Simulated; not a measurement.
A calculation on rock-salt BaO returned lattice constant a 5.490 Å, bulk modulus 77.8 GPa, cohesive energy 5.35 eV/atom.

For reference: lattice constant a 5.54 Å (measured, 300 K, not corrected to a static lattice; as tabulated in Santana et al. (2016), arXiv:1608.06321); bulk modulus 74.1 GPa (measured, 300 K, no zero-point or thermal correction; as tabulated in Santana et al. (2016), arXiv:1608.06321); cohesive energy 5.08 ± 0.03 eV/atom (worked out here from tabulated enthalpies at 298 K, copied from a table, unchecked, brought to a static lattice with a Debye model, atoms in their spin–orbit ground levels; inputs from the CRC Handbook).

### Question
Which level of theory produced these numbers?
A. rVV10
B. PBE0
C. HSE06-D3(BJ)
D. PBEsol

### Answer
D, PBEsol

The others give: PBE0 5.531 Å, 75.9 GPa, 4.81 eV/atom; rVV10 5.574 Å, 74.0 GPa, 5.30 eV/atom; HSE06-D3(BJ) 5.462 Å, 82.9 GPa, 5.17 eV/atom.

Unless a cell is named, each level is at its own relaxed cell (HSE06-D3(BJ) 20.37, PBE0 21.15, PBEsol 20.68, rVV10 21.65 Å³/atom).

The program's density-functional and Hartree–Fock values are scalar-relativistic unless marked +SOC, with PAW data made under PBE.
